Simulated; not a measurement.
# AlO2 (doublet): PBE, r2SCAN, PBE0, B3LYP, BHLYP over vertical spin and charge gaps and displaced geometries, cc-pVDZ

Aim: run AlO2 (doublet) with these functionals over vertical spin and charge gaps and displaced geometries, and hold them against the top wave-function level at the same points.

The runs use an electronic-structure code, Gaussian basis; cc-pVDZ, all electrons in the functionals.

To be run: PBE, r2SCAN, PBE0, B3LYP, BHLYP, at charge 0, doublet; charge 0, quartet; charge 1, singlet; charge 1, triplet; displaced geometry v1; displaced geometry v2 (not every functional at every point).

35 further runs of the same task are left out: 12 for a known fault of the program, 7 that didn't finish, 16 set aside as unsound or not needed.

### Step 1. The system

The geometry is a PBE0/def2-TZVP stationary point (not a proven minimum).

3 atoms, charge 0, spin multiplicity 2.

Atoms are counted from 1 here; the program's logs count them from 0.

Bond lengths: Al1–O2 1.733 Å, O2–O3 1.294 Å. Angles: Al1–O2–O3 180.0°.

No dispersion term is added. B3LYP takes the VWN-RPA correlation.

The geometry shown and the zero of energy belong to the point charge 0, doublet. The yardstick, UCCSDT(Q), and other wave-function levels (R restricted, U unrestricted, valence and pair active spaces) come from earlier runs.

### Step 2. PBE, charge 0, doublet

in.yaml reads:

```yaml
crystal:
  periodic: [false, false, false]
  atoms:
    - {symbol: Al, position_ang: [0.000000, 0.000000, 1.586946]}
    - {symbol: O, position_ang: [0.000000, 0.000000, -0.146400]}
    - {symbol: O, position_ang: [0.000000, 0.000000, -1.440545]}
basis:
  gaussian: {orbitals: cc-pVDZ}
magnetization: {spin_polarized: true, initial_magnetization: 1}
hamiltonian: {xc: {name: PBE}}
output: {orbitals: {seedname: orbitals}}
```

Launch:

```bash
> dft run in.yaml --threads 1 --pin off --events-out ev --progress --plain --max-ram 2393MiB
```

The log of the run, shortened:

```text
Functional definition: PBE
  name "PBE"
  cite "Perdew, Burke & Ernzerhof, Phys. Rev. Lett. 77, 3865 (1996) doi:10.1103/PhysRevLett.77.3865"
  parent pbe
[...]
523 factors; their error is unknown
[...]
mean field -10680.13417540 eV, -392.4876916909 hartree, gradient 2.2e-5 eV, S^2 0.752697; 4 other end points of the search recorded, 0 dependent functions left out
reference -10680.13420222 eV, -392.4876926766 hartree; 15, 14 occupied and 31, 32 virtual orbitals, 523 factors
Total energy: -10680.13420222 eV, -392.4876926766 hartree
```

Run time: 4.1 s. Hardware: 1 thread of Arm Neoverse V1, shared host.

From the report: ⟨S²⟩ of the determinant 0.753 (pure doublet: 0.75).

### Step 3. PBE, charge 0, quartet

in.yaml, as its differences from that of step 2:

```diff
@@ -8,3 +8,3 @@
   gaussian: {orbitals: cc-pVDZ}
-magnetization: {spin_polarized: true, initial_magnetization: 1}
+magnetization: {spin_polarized: true, initial_magnetization: 3}
 hamiltonian: {xc: {name: PBE}}
```

The command is unchanged.

The log of the run, shortened:

```text
Functional definition: PBE
  name "PBE"
  cite "Perdew, Burke & Ernzerhof, Phys. Rev. Lett. 77, 3865 (1996) doi:10.1103/PhysRevLett.77.3865"
  parent pbe
[...]
523 factors; their error is unknown
[...]
mean field -10676.86757269 eV, -392.3676462557 hartree, gradient 5.3e-6 eV, S^2 3.757732; 15 other end points of the search recorded, 0 dependent functions left out
reference -10676.86760329 eV, -392.3676473799 hartree; 16, 13 occupied and 30, 33 virtual orbitals, 523 factors
Total energy: -10676.86760329 eV, -392.3676473799 hartree
```

Wall time 11 s (1 thread of Arm Neoverse V1, shared host).

From the report: ⟨S²⟩ of the determinant 3.758 (pure quartet: 3.75).

From charge 0, doublet: +3.267 eV.

### Step 4. PBE, charge 1, singlet

in.yaml, as its differences from that of step 3:

```diff
@@ -8,3 +8,4 @@
   gaussian: {orbitals: cc-pVDZ}
-magnetization: {spin_polarized: true, initial_magnetization: 3}
+total_charge: 1
+magnetization: {spin_polarized: true, initial_magnetization: 0}
 hamiltonian: {xc: {name: PBE}}
```

Launched as before.

The log of the run, shortened:

```text
Functional definition: PBE
  name "PBE"
  cite "Perdew, Burke & Ernzerhof, Phys. Rev. Lett. 77, 3865 (1996) doi:10.1103/PhysRevLett.77.3865"
  parent pbe
[...]
523 factors; their error is unknown
[...]
mean field -10670.89633445 eV, -392.1482072977 hartree, gradient 1.7e-5 eV, S^2 1.009551; 20 other end points of the search recorded, 0 dependent functions left out
reference -10670.89636375 eV, -392.1482083743 hartree; 14, 14 occupied and 32, 32 virtual orbitals, 523 factors
Total energy: -10670.89636375 eV, -392.1482083743 hartree
```

Run time: 13 s. Hardware: 1 thread of Arm Neoverse V1, shared host.

From the report: ⟨S²⟩ of the determinant 1.010 (pure singlet: 0.00). The determinant is far from a pure spin state, so its energy mixes those of several spin states (harmless only where they are near-degenerate, as at dissociation).

From charge 0, doublet: +9.238 eV.

### Step 5. PBE, charge 1, triplet

in.yaml, as its differences from that of step 4:

```diff
@@ -9,3 +9,3 @@
 total_charge: 1
-magnetization: {spin_polarized: true, initial_magnetization: 0}
+magnetization: {spin_polarized: true, initial_magnetization: 2}
 hamiltonian: {xc: {name: PBE}}
```

Launched as before.

The log of the run, shortened:

```text
Functional definition: PBE
  name "PBE"
  cite "Perdew, Burke & Ernzerhof, Phys. Rev. Lett. 77, 3865 (1996) doi:10.1103/PhysRevLett.77.3865"
  parent pbe
[...]
523 factors; their error is unknown
[...]
mean field -10671.18818878 eV, -392.1589327465 hartree, gradient 1.8e-5 eV, S^2 2.011346; 12 other end points of the search recorded, 0 dependent functions left out
reference -10671.18821770 eV, -392.1589338093 hartree; 15, 13 occupied and 31, 33 virtual orbitals, 523 factors
Total energy: -10671.18821770 eV, -392.1589338093 hartree
```

It took 7 s on 1 thread of Arm Neoverse V1, shared host.

From the report: ⟨S²⟩ of the determinant 2.011 (pure triplet: 2.00).

From charge 0, doublet: +8.946 eV.

### Step 6. PBE, displaced geometry v1

in.yaml reads:

```yaml
crystal:
  periodic: [false, false, false]
  atoms:
    - {symbol: Al, position_ang: [-0.015433, -0.009008, 1.608585]}
    - {symbol: O, position_ang: [-0.016266, -0.025151, -0.135914]}
    - {symbol: O, position_ang: [0.031698, 0.034159, -1.472672]}
basis:
  gaussian: {orbitals: cc-pVDZ}
magnetization: {spin_polarized: true, initial_magnetization: 1}
hamiltonian: {xc: {name: PBE}}
output: {orbitals: {seedname: orbitals}}
```

Launched as before.

The log of the run, shortened:

```text
Functional definition: PBE
  name "PBE"
  cite "Perdew, Burke & Ernzerhof, Phys. Rev. Lett. 77, 3865 (1996) doi:10.1103/PhysRevLett.77.3865"
  parent pbe
[...]
523 factors; their error is unknown
[...]
mean field -10680.14267806 eV, -392.4880041578 hartree, gradient 2.6e-6 eV, S^2 0.752638; 5 other end points of the search recorded, 0 dependent functions left out
reference -10680.14270495 eV, -392.4880051463 hartree; 15, 14 occupied and 31, 32 virtual orbitals, 523 factors
Total energy: -10680.14270495 eV, -392.4880051463 hartree
```

It took 16 s on 1 thread of Arm Neoverse V1, shared host.

From the report: ⟨S²⟩ of the determinant 0.753 (pure doublet: 0.75).

From charge 0, doublet: -0.009 eV.

### Step 7. PBE, displaced geometry v2

in.yaml reads:

```yaml
crystal:
  periodic: [false, false, false]
  atoms:
    - {symbol: Al, position_ang: [0.084376, 0.005225, 1.581943]}
    - {symbol: O, position_ang: [-0.080498, 0.013599, -0.139809]}
    - {symbol: O, position_ang: [-0.003878, -0.018825, -1.442134]}
basis:
  gaussian: {orbitals: cc-pVDZ}
magnetization: {spin_polarized: true, initial_magnetization: 1}
hamiltonian: {xc: {name: PBE}}
output: {orbitals: {seedname: orbitals}}
```

Launched as before.

The log of the run, shortened:

```text
Functional definition: PBE
  name "PBE"
  cite "Perdew, Burke & Ernzerhof, Phys. Rev. Lett. 77, 3865 (1996) doi:10.1103/PhysRevLett.77.3865"
  parent pbe
[...]
523 factors; their error is unknown
[...]
mean field -10680.13285978 eV, -392.4876433430 hartree, gradient 2.9e-6 eV, S^2 0.752933; 5 other end points of the search recorded, 0 dependent functions left out
reference -10680.13288650 eV, -392.4876443248 hartree; 15, 14 occupied and 31, 32 virtual orbitals, 523 factors
Total energy: -10680.13288650 eV, -392.4876443248 hartree
```

It took 6.5 s on 1 thread of Arm Neoverse V1, shared host.

From the report: ⟨S²⟩ of the determinant 0.753 (pure doublet: 0.75).

From charge 0, doublet: +0.001 eV.

### Step 8. r2SCAN, charge 0, doublet

in.yaml reads:

```yaml
crystal:
  periodic: [false, false, false]
  atoms:
    - {symbol: Al, position_ang: [0.000000, 0.000000, 1.586946]}
    - {symbol: O, position_ang: [0.000000, 0.000000, -0.146400]}
    - {symbol: O, position_ang: [0.000000, 0.000000, -1.440545]}
basis:
  gaussian: {orbitals: cc-pVDZ}
magnetization: {spin_polarized: true, initial_magnetization: 1}
hamiltonian: {xc: {name: r2SCAN}}
output: {forces: true}
```

Launched as before.

The log of the run:

```text
Functional definition: r2SCAN
  name "r2SCAN"
  cite "Furness, Kaplan, Ning, Perdew & Sun, J. Phys. Chem. Lett. 11, 8208 (2020) doi:10.1021/acs.jpclett.0c02405"
  cite "Furness, Kaplan, Ning, Perdew & Sun, J. Phys. Chem. Lett. 11, 9248 (2020) doi:10.1021/acs.jpclett.0c03077"
  parent r2scan
  parameter k0 = 0.174
  parameter k1 = 0.065
  parameter a1 = 4.9479
  exchange = r2scan_x(k0 = k0, k1 = k1, a1 = a1)
  correlation = r2scan_c
523 factors; their error is unknown
mean field evaluation 1: about -10671.2713 eV, gradient 4.3e1 eV
mean field evaluation 2: about -10383.0404 eV, gradient 2.0e2 eV
mean field evaluation 4: about -10683.6371 eV, gradient 1.5e1 eV
mean field evaluation 8: about -10685.0558 eV, gradient 1.7e-1 eV
mean field evaluation 16: about -10685.0182 eV, gradient 3.2e-4 eV
mean field evaluation 32: about -10684.7875 eV, gradient 6.1e0 eV
mean field evaluation 64: about -10683.1210 eV, gradient 5.2e0 eV
mean field -10685.01819324 eV, -392.6671760363 hartree, gradient 2.4e-5 eV, S^2 0.755016; 5 other end points of the search recorded, 0 dependent functions left out
the calculation of the forces begins
reference -10685.01820422 eV, -392.6671764395 hartree; 15, 14 occupied and 31, 32 virtual orbitals, 523 factors
Total energy: -10685.01820422 eV, -392.6671764395 hartree
Atom 0 at     0.000000     0.000000     1.586946 Å, force     0.000000    -0.000000     1.022163 eV/Å
Atom 1 at     0.000000     0.000000    -0.146400 Å, force    -0.000000     0.000000    -0.417507 eV/Å
Atom 2 at     0.000000     0.000000    -1.440545 Å, force     0.000000    -0.000000    -0.604656 eV/Å
Dipole moment:     0.000000    -0.000000     0.324543 e Å
```

Wall time 11 s (1 thread of Arm Neoverse V1, shared host).

From the report: ⟨S²⟩ of the determinant 0.755 (pure doublet: 0.75).

### Step 9. r2SCAN, charge 0, quartet

in.yaml, as its differences from that of step 8:

```diff
@@ -8,3 +8,3 @@
   gaussian: {orbitals: cc-pVDZ}
-magnetization: {spin_polarized: true, initial_magnetization: 1}
+magnetization: {spin_polarized: true, initial_magnetization: 3}
 hamiltonian: {xc: {name: r2SCAN}}
```

Launched as before.

The log of the run:

```text
Functional definition: r2SCAN
  name "r2SCAN"
  cite "Furness, Kaplan, Ning, Perdew & Sun, J. Phys. Chem. Lett. 11, 8208 (2020) doi:10.1021/acs.jpclett.0c02405"
  cite "Furness, Kaplan, Ning, Perdew & Sun, J. Phys. Chem. Lett. 11, 9248 (2020) doi:10.1021/acs.jpclett.0c03077"
  parent r2scan
  parameter k0 = 0.174
  parameter k1 = 0.065
  parameter a1 = 4.9479
  exchange = r2scan_x(k0 = k0, k1 = k1, a1 = a1)
  correlation = r2scan_c
523 factors; their error is unknown
mean field evaluation 1: about -10679.4358 eV, gradient 2.3e1 eV
mean field evaluation 2: about -10651.0528 eV, gradient 6.6e1 eV
mean field evaluation 4: about -10681.3377 eV, gradient 9.9e0 eV
mean field evaluation 8: about -10681.7141 eV, gradient 3.2e-1 eV
mean field evaluation 16: about -10681.7495 eV, gradient 8.1e-1 eV
mean field evaluation 32: about -10681.6389 eV, gradient 2.1e0 eV
mean field evaluation 64: about -10681.8511 eV, gradient 1.4e-4 eV
mean field evaluation 96: about -10681.6775 eV, gradient 2.2e-1 eV
mean field evaluation 128: about -10681.6807 eV, gradient 4.9e-1 eV
mean field evaluation 160: about -10681.0444 eV, gradient 4.8e0 eV
mean field -10681.86498957 eV, -392.5512979385 hartree, gradient 1.5e-5 eV, S^2 3.760426; 16 other end points of the search recorded, 0 dependent functions left out
the calculation of the forces begins
reference -10681.86500192 eV, -392.5512983924 hartree; 16, 13 occupied and 30, 33 virtual orbitals, 523 factors
WARN: the results are in doubt because the forces break the atoms' symmetry
Total energy: -10681.86500192 eV, -392.5512983924 hartree
Atom 0 at     0.000000     0.000000     1.586946 Å, force     0.219008    -0.228114     1.421209 eV/Å
Atom 1 at     0.000000     0.000000    -0.146400 Å, force    -0.512342     0.533644    -1.914505 eV/Å
Atom 2 at     0.000000     0.000000    -1.440545 Å, force     0.293334    -0.305530     0.493296 eV/Å
Dipole moment:    -0.049343     0.051391     0.305941 e Å
In doubt: the forces break the atoms' symmetry
```

Wall time 29 s (1 thread of Arm Neoverse V1, shared host).

From the report: ⟨S²⟩ of the determinant 3.760 (pure quartet: 3.75). The program marks this result as in doubt; its last lines say why.

From charge 0, doublet: +3.153 eV.

### Step 10. r2SCAN, charge 1, singlet

in.yaml, as its differences from that of step 9:

```diff
@@ -8,4 +8,4 @@
   gaussian: {orbitals: cc-pVDZ}
-magnetization: {spin_polarized: true, initial_magnetization: 3}
+total_charge: 1
+magnetization: {spin_polarized: true, initial_magnetization: 0}
 hamiltonian: {xc: {name: r2SCAN}}
-output: {forces: true}
```

Same command.

The log of the run, shortened:

```text
Functional definition: r2SCAN
  name "r2SCAN"
  cite "Furness, Kaplan, Ning, Perdew & Sun, J. Phys. Chem. Lett. 11, 8208 (2020) doi:10.1021/acs.jpclett.0c02405"
  cite "Furness, Kaplan, Ning, Perdew & Sun, J. Phys. Chem. Lett. 11, 9248 (2020) doi:10.1021/acs.jpclett.0c03077"
  parent r2scan
[...]
523 factors; their error is unknown
[...]
mean field -10675.61087176 eV, -392.3214633481 hartree, gradient 2.5e-5 eV, S^2 1.024627; 19 other end points of the search recorded, 0 dependent functions left out
reference -10675.61088292 eV, -392.3214637584 hartree; 14, 14 occupied and 32, 32 virtual orbitals, 523 factors
Total energy: -10675.61088292 eV, -392.3214637584 hartree
```

Wall time 34 s (1 thread of Arm Neoverse V1, shared host).

From the report: ⟨S²⟩ of the determinant 1.025 (pure singlet: 0.00). The determinant is far from a pure spin state, so its energy mixes those of several spin states (harmless only where they are near-degenerate, as at dissociation).

From charge 0, doublet: +9.407 eV.

### Step 11. r2SCAN, charge 1, triplet

in.yaml, as its differences from that of step 10:

```diff
@@ -9,3 +9,4 @@
 total_charge: 1
-magnetization: {spin_polarized: true, initial_magnetization: 0}
+magnetization: {spin_polarized: true, initial_magnetization: 2}
 hamiltonian: {xc: {name: r2SCAN}}
+output: {forces: true}
```

Same command.

The log of the run:

```text
Functional definition: r2SCAN
  name "r2SCAN"
  cite "Furness, Kaplan, Ning, Perdew & Sun, J. Phys. Chem. Lett. 11, 8208 (2020) doi:10.1021/acs.jpclett.0c02405"
  cite "Furness, Kaplan, Ning, Perdew & Sun, J. Phys. Chem. Lett. 11, 9248 (2020) doi:10.1021/acs.jpclett.0c03077"
  parent r2scan
  parameter k0 = 0.174
  parameter k1 = 0.065
  parameter a1 = 4.9479
  exchange = r2scan_x(k0 = k0, k1 = k1, a1 = a1)
  correlation = r2scan_c
523 factors; their error is unknown
mean field evaluation 1: about -10641.9703 eV, gradient 7.5e1 eV
mean field evaluation 2: about -10223.6017 eV, gradient 2.2e2 eV
mean field evaluation 4: about -10660.3479 eV, gradient 5.9e1 eV
mean field evaluation 8: about -10672.7319 eV, gradient 2.0e1 eV
mean field evaluation 16: about -10675.9339 eV, gradient 2.8e0 eV
mean field evaluation 32: about -10675.4515 eV, gradient 1.2e-4 eV
mean field evaluation 64: about -10675.7921 eV, gradient 1.5e-5 eV
mean field evaluation 96: about -10675.8366 eV, gradient 1.8e0 eV
mean field -10675.94632444 eV, -392.3337910069 hartree, gradient 5.4e-5 eV, S^2 2.033570; 12 other end points of the search recorded, 0 dependent functions left out
the calculation of the forces begins
reference -10675.94633504 eV, -392.3337913964 hartree; 15, 13 occupied and 31, 33 virtual orbitals, 523 factors
WARN: the results are in doubt because the forces break the atoms' symmetry
Total energy: -10675.94633504 eV, -392.3337913964 hartree
Atom 0 at     0.000000     0.000000     1.586946 Å, force     0.010130    -0.460648     3.043229 eV/Å
Atom 1 at     0.000000     0.000000    -0.146400 Å, force    -0.023697     1.077628    -5.437730 eV/Å
Atom 2 at     0.000000     0.000000    -1.440545 Å, force     0.013567    -0.616980     2.394501 eV/Å
Dipole moment:    -0.001769     0.080390     0.630305 e Å
In doubt: the forces break the atoms' symmetry
```

Wall time 19 s (1 thread of Arm Neoverse V1, shared host).

From the report: ⟨S²⟩ of the determinant 2.034 (pure triplet: 2.00). The program marks this result as in doubt; its last lines say why.

From charge 0, doublet: +9.072 eV.

### Step 12. r2SCAN, displaced geometry v1

in.yaml reads:

```yaml
crystal:
  periodic: [false, false, false]
  atoms:
    - {symbol: Al, position_ang: [-0.015433, -0.009008, 1.608585]}
    - {symbol: O, position_ang: [-0.016266, -0.025151, -0.135914]}
    - {symbol: O, position_ang: [0.031698, 0.034159, -1.472672]}
basis:
  gaussian: {orbitals: cc-pVDZ}
magnetization: {spin_polarized: true, initial_magnetization: 1}
hamiltonian: {xc: {name: r2SCAN}}
```

Same command.

The log of the run, shortened:

```text
Functional definition: r2SCAN
  name "r2SCAN"
  cite "Furness, Kaplan, Ning, Perdew & Sun, J. Phys. Chem. Lett. 11, 8208 (2020) doi:10.1021/acs.jpclett.0c02405"
  cite "Furness, Kaplan, Ning, Perdew & Sun, J. Phys. Chem. Lett. 11, 9248 (2020) doi:10.1021/acs.jpclett.0c03077"
  parent r2scan
[...]
523 factors; their error is unknown
[...]
mean field -10685.01457340 eV, -392.6670430094 hartree, gradient 4.0e-6 eV, S^2 0.754775; 6 other end points of the search recorded, 0 dependent functions left out
reference -10685.01458439 eV, -392.6670434133 hartree; 15, 14 occupied and 31, 32 virtual orbitals, 523 factors
Total energy: -10685.01458439 eV, -392.6670434133 hartree
```

Wall time 30 s (1 thread of Arm Neoverse V1, shared host).

From the report: ⟨S²⟩ of the determinant 0.755 (pure doublet: 0.75).

From charge 0, doublet: +0.004 eV.

### Step 13. r2SCAN, displaced geometry v2

in.yaml reads:

```yaml
crystal:
  periodic: [false, false, false]
  atoms:
    - {symbol: Al, position_ang: [0.084376, 0.005225, 1.581943]}
    - {symbol: O, position_ang: [-0.080498, 0.013599, -0.139809]}
    - {symbol: O, position_ang: [-0.003878, -0.018825, -1.442134]}
basis:
  gaussian: {orbitals: cc-pVDZ}
magnetization: {spin_polarized: true, initial_magnetization: 1}
hamiltonian: {xc: {name: r2SCAN}}
output: {forces: true}
```

Launched as before.

The log of the run:

```text
Functional definition: r2SCAN
  name "r2SCAN"
  cite "Furness, Kaplan, Ning, Perdew & Sun, J. Phys. Chem. Lett. 11, 8208 (2020) doi:10.1021/acs.jpclett.0c02405"
  cite "Furness, Kaplan, Ning, Perdew & Sun, J. Phys. Chem. Lett. 11, 9248 (2020) doi:10.1021/acs.jpclett.0c03077"
  parent r2scan
  parameter k0 = 0.174
  parameter k1 = 0.065
  parameter a1 = 4.9479
  exchange = r2scan_x(k0 = k0, k1 = k1, a1 = a1)
  correlation = r2scan_c
523 factors; their error is unknown
mean field evaluation 1: about -10671.5583 eV, gradient 4.3e1 eV
mean field evaluation 2: about -10388.0027 eV, gradient 2.0e2 eV
mean field evaluation 4: about -10683.2114 eV, gradient 1.7e1 eV
mean field evaluation 8: about -10685.0556 eV, gradient 1.7e-1 eV
mean field evaluation 16: about -10685.0173 eV, gradient 8.7e-4 eV
mean field evaluation 32: about -10685.0171 eV, gradient 1.1e-2 eV
mean field evaluation 64: about -10684.7803 eV, gradient 6.2e0 eV
mean field -10685.01730407 eV, -392.6671433597 hartree, gradient 2.4e-9 eV, S^2 0.755407; 6 other end points of the search recorded, 0 dependent functions left out
the calculation of the forces begins
reference -10685.01731501 eV, -392.6671437618 hartree; 15, 14 occupied and 31, 32 virtual orbitals, 523 factors
Total energy: -10685.01731501 eV, -392.6671437618 hartree
Atom 0 at     0.084376     0.005225     1.581943 Å, force     0.096724    -0.003672     1.101462 eV/Å
Atom 1 at    -0.080498     0.013599    -0.139809 Å, force    -0.096074     0.006066    -0.915874 eV/Å
Atom 2 at    -0.003878    -0.018825    -1.442134 Å, force    -0.000651    -0.002393    -0.185587 eV/Å
Dipole moment:     0.026990    -0.000741     0.328294 e Å
```

Run time: 32 s. Hardware: 1 thread of Arm Neoverse V1, shared host.

From the report: ⟨S²⟩ of the determinant 0.755 (pure doublet: 0.75).

From charge 0, doublet: +0.001 eV.

(Continued in part 2 of 3.)
